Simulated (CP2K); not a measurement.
# S2O (Disulfur monoxide) at PBE0/TZV2P-MOLOPT-PBE0-GTH (core potential)

Aim: the vertical ionisation energy of S2O (Disulfur monoxide) at PBE0/TZV2P-MOLOPT-PBE0-GTH (core potential), from 2 runs. 

Program for the calculation: CP2K 2026.2.

5 further runs of the same task are left out: 4 that didn't finish, 1 set aside as unsound or not needed.

**Experimental background.**

From NIST CCCBDB, for the gas: dipole moment 1.47 D.

How close the calculation comes is told below.

## 1. The molecule

S2O: 3 atoms, total charge 0, spin state singlet. SMILES: `O=S=S`. The coordinates come from a PBE0-D4/def2-TZVP relaxation.

Bond lengths: O1–S2 1.453 Å, S2–S3 1.880 Å. Angles: O1–S2–S3 117.8°.

## 2. A single-point energy at PBE0/TZV2P-MOLOPT-PBE0-GTH (core potential)

Contents of molecule.xyz:

```xyz
3

O      0.451630     1.204020     0.493170
S      0.529120    -0.205510     0.148940
S     -0.980740    -0.998510    -0.642110
```

Contents of calc.inp:

```
&FORCE_EVAL
    METHOD Quickstep
    &DFT
        BASIS_SET_FILE_NAME BASIS_MOLOPT_UZH
        BASIS_SET_FILE_NAME BASIS_ADMM_UZH
        POTENTIAL_FILE_NAME POTENTIAL_UZH
        &QS
            METHOD GPW
            EPS_DEFAULT 1.0E-10
        &END QS
        &MGRID
            CUTOFF 400
            REL_CUTOFF 50
            NGRIDS 4
        &END MGRID
        &POISSON
            PERIODIC NONE
            POISSON_SOLVER MULTIPOLE
        &END POISSON
        &SCF
            SCF_GUESS ATOMIC
            EPS_SCF 1.0E-06
            MAX_SCF 150
            ADDED_MOS 10
            &DIAGONALIZATION
                ALGORITHM STANDARD
            &END DIAGONALIZATION
            &MIXING
                METHOD DIRECT_P_MIXING
                ALPHA 0.4
            &END MIXING
        &END SCF
        &XC
            &XC_FUNCTIONAL
                &PBE
                    SCALE_X 0.75
                    SCALE_C 1.0
                &END PBE
            &END XC_FUNCTIONAL
            &HF
                FRACTION 0.25
                &SCREENING
                    EPS_SCHWARZ 1.0E-09
                &END SCREENING
                &MEMORY
                    MAX_MEMORY 1050
                &END MEMORY
            &END HF
        &END XC
        &AUXILIARY_DENSITY_MATRIX_METHOD
            ADMM_TYPE ADMMS
            EXCH_CORRECTION_FUNC PBEX
        &END AUXILIARY_DENSITY_MATRIX_METHOD
        &PRINT
            &MOMENTS
                PERIODIC F
                REFERENCE COM
                MAX_MOMENT 1
            &END MOMENTS
            &MO ON
                ENERGIES T
                OCCUPATION_NUMBERS T
                NDIGITS 6
                &EACH
                    QS_SCF 0
                &END EACH
                ADD_LAST NUMERIC
            &END MO
            &HIRSHFELD OFF
            &END HIRSHFELD
        &END PRINT
    &END DFT
    &SUBSYS
        &CELL
            ABC 8.5 9.2 8.1
            PERIODIC NONE
        &END CELL
        &TOPOLOGY
            COORD_FILE_NAME molecule.xyz
            COORD_FILE_FORMAT XYZ
            &CENTER_COORDINATES
            &END CENTER_COORDINATES
        &END TOPOLOGY
        &KIND O
            BASIS_SET ORB TZV2P-MOLOPT-PBE0-GTH-q6
            BASIS_SET AUX_FIT admm-tzp-q6
            POTENTIAL GTH-PBE0-q6
        &END KIND
        &KIND S
            BASIS_SET ORB TZV2P-MOLOPT-PBE0-GTH-q6
            BASIS_SET AUX_FIT admm-tzp-q6
            POTENTIAL GTH-PBE0-q6
        &END KIND
    &END SUBSYS
&END FORCE_EVAL

&GLOBAL
    PROJECT calc
    RUN_TYPE ENERGY
    PRINT_LEVEL MEDIUM
&END GLOBAL
```

On the command line:

```
$ OMP_NUM_THREADS=1 cp2k.psmp -i calc.inp -o calc.out
```

Standard output:

```text
CP2K| version string:                                       CP2K version 2026.2
[...]
 GLOBAL| Method name                                                        CP2K
[...]
 GLOBAL| Run type                                                         ENERGY
[...]
 DFT| Spin restricted Kohn-Sham (RKS) calculation                            RKS
 DFT| Multiplicity                                                             1
[...]
 DFT| Charge                                                                   0
[...]
 FUNCTIONAL| PBE:
 QS| Method:                                                                 GPW
[...]
 QS| Density cutoff [a.u.]:                                                200.0
[...]
 QS| Relative density cutoff [a.u.]:                                        25.0
[...]
                             - Atoms:                                          3
[...]
                             - Spherical basis functions:                     87
[...]
 Number of electrons:                                                         18
[...]
     1 P_Mix/Diag. 0.40E+00    2.0     0.99777568       -35.0053929505 -3.50E+01
[...]
    18 DIIS/Diag.  0.34E-06    1.5     0.00000039       -36.4114524611 -1.39E-12
  *** SCF run converged in    18 steps ***
[...]
  Overlap energy of the core charge distribution:               0.00000032115855
  Self energy of the core charge distribution:                -89.04152514425934
  Core Hamiltonian energy:                                     22.50625108231607
  Hartree energy:                                              38.05389049225155
  Exchange-correlation energy:                                 -6.13508509611466
  Hartree-Fock Exchange energy:                                -1.79498411645144
  Total energy:                                               -36.41145246109926
[...]
                     Mulliken Population Analysis
 #  Atom  Element  Kind  Atomic population                           Net charge
       1     O        1          6.110509                             -0.110509
       2     S        2          5.790005                              0.209995
       3     S        2          6.099486                             -0.099486
 # Total charge                             18.000000                 -0.000000
[...]
  Dipole moment [Debye]
    X=  0.4143704E+00 Y= -0.1462925E+01 Z= -0.2288703E+00  Total=      1.5376068
 ENERGY| Total FORCE_EVAL ( QS ) energy [hartree]            -36.411452461099259
[...]
```

It took 30 s on 1 thread of Arm Neoverse V1, shared host; peak memory 0.68 GiB.

## 3. The doublet cation, same level

Contents of gas.inp:

```
&global
    project gas
    run_type ENERGY
    print_level MEDIUM
&end global

&force_eval
    method QS
    &dft
        basis_set_file_name BASIS_MOLOPT_UZH
        basis_set_file_name BASIS_ADMM_UZH
        potential_file_name POTENTIAL_UZH
        charge 1
        multiplicity 2
        unrestricted_kohn_sham T
        &qs
            method GPW
            eps_default 1.0E-10
        &end qs
        &mgrid
            cutoff 400
            rel_cutoff 50
            ngrids 4
        &end mgrid
        &poisson
            periodic NONE
            poisson_solver MULTIPOLE
        &end poisson
        &scf
            scf_guess ATOMIC
            eps_scf 1.0E-06
            max_scf 150
            added_mos 10
            &diagonalization
                algorithm STANDARD
            &end diagonalization
            &mixing
                method DIRECT_P_MIXING
                alpha 0.4
            &end mixing
        &end scf
        &xc
            &xc_functional
                &pbe
                    scale_x 0.75
                    scale_c 1.0
                &end pbe
            &end xc_functional
            &hf
                fraction 0.25
                &screening
                    eps_schwarz 1.0E-09
                &end screening
                &memory
                    max_memory 1050
                &end memory
            &end hf
        &end xc
        &auxiliary_density_matrix_method
            admm_type ADMMS
            exch_correction_func PBEX
        &end auxiliary_density_matrix_method
        &print
            &moments
                periodic F
                reference COM
                max_moment 1
            &end moments
            &mo ON
                energies T
                occupation_numbers T
                ndigits 6
                &each
                    qs_scf 0
                &end each
                add_last NUMERIC
            &end mo
            &hirshfeld OFF
            &end hirshfeld
        &end print
    &end dft
    &subsys
        &cell
            abc 8.5 9.2 8.1
            periodic NONE
        &end cell
        &coord
            UNIT bohr
            O      0.8534570     2.2752680     0.9319562
            S      0.9998919    -0.3883576     0.2814558
            S     -1.8533300    -1.8869104    -1.2134120
        &end coord
        &topology
            &center_coordinates
            &end center_coordinates
        &end topology
        &kind O
            basis_set ORB TZV2P-MOLOPT-PBE0-GTH-q6
            basis_set AUX_FIT admm-tzp-q6
            potential GTH-PBE0-q6
        &end kind
        &kind S
            basis_set ORB TZV2P-MOLOPT-PBE0-GTH-q6
            basis_set AUX_FIT admm-tzp-q6
            potential GTH-PBE0-q6
        &end kind
    &end subsys
&end force_eval
```

On the command line:

```
$ OMP_NUM_THREADS=1 cp2k.psmp -i gas.inp -o gas.out
```

Standard output:

```text
CP2K| version string:                                       CP2K version 2026.2
[...]
 GLOBAL| Method name                                                        CP2K
[...]
 GLOBAL| Run type                                                         ENERGY
[...]
 DFT| Spin unrestricted (spin-polarized) Kohn-Sham calculation               UKS
 DFT| Multiplicity                                                             2
[...]
 DFT| Charge                                                                   1
[...]
 FUNCTIONAL| PBE:
 QS| Method:                                                                 GPW
[...]
 QS| Density cutoff [a.u.]:                                                200.0
[...]
 QS| Relative density cutoff [a.u.]:                                        25.0
[...]
                             - Atoms:                                          3
[...]
                             - Spherical basis functions:                     87
[...]
 Number of electrons:                                                          9
[...]
     1 P_Mix/Diag. 0.40E+00    4.4     0.61813129       -34.4905233289 -3.45E+01
[...]
    42 DIIS/Diag.  0.34E-06    4.2     0.00000045       -36.0259614200 -1.08E-12
  *** SCF run converged in    42 steps ***
[...]
  Overlap energy of the core charge distribution:               0.00000032115884
  Self energy of the core charge distribution:                -89.04152514425934
  Core Hamiltonian energy:                                     22.16285030812425
  Hartree energy:                                              38.45991972428850
  Exchange-correlation energy:                                 -5.88525593913741
  Hartree-Fock Exchange energy:                                -1.72195069020966
  Total energy:                                               -36.02596142003483
[...]
  Ideal and single determinant S**2 :                    0.750000       0.769270
[...]
                     Mulliken Population Analysis
 #  Atom  Element  Kind  Atomic population (alpha,beta) Net charge  Spin moment
       1     O        1         2.966029     2.965734     0.068237     0.000295
       2     S        2         2.806406     2.745546     0.448049     0.060860
       3     S        2         3.227566     2.288721     0.483714     0.938845
 # Total charge and spin        9.000000     8.000000     1.000000     1.000000
[...]
  Dipole moment [Debye]
    X= -0.7217251E+00 Y= -0.2326893E+01 Z= -0.8945267E+00  Total=      2.5952831
 ENERGY| Total FORCE_EVAL ( QS ) energy [hartree]            -36.025961420034832
[...]
```

Wall time 3 min (1 thread of Arm Neoverse V1, shared host); peak memory 0.89 GiB.

## 4. Results

At PBE0/TZV2P-MOLOPT-PBE0-GTH (core potential):

| quantity | value |
| --- | --- |
| singlet S2O: total energy | -36.41145 Eh |
| singlet S2O: dipole moment | 1.54 D |
| singlet S2O: HOMO energy | -8.09 eV |
| singlet S2O: LUMO energy | -3.90 eV |
| singlet S2O: HOMO–LUMO gap | 4.19 eV |
| doublet cation: total energy | -36.02596 Eh |
| doublet cation: HOMO energy (highest over α and β) | -15.95 eV |
| doublet cation: LUMO energy (lowest over α and β) | -12.80 eV |
| doublet cation: ⟨S²⟩ | 0.769 |
| vertical ionisation energy (to the doublet cation) | 10.490 eV |

What this shows: The vertical ionisation energy comes to 10.49 eV (242 kcal/mol). The negative HOMO energy of the first species, 8.09 eV, lies 2.40 eV below that difference. At PBE0/TZV2P-MOLOPT-PBE0-GTH: The measured dipole moment is 1.47 D (NIST CCCBDB); the computed value is 0.07 D (5 %) too high.
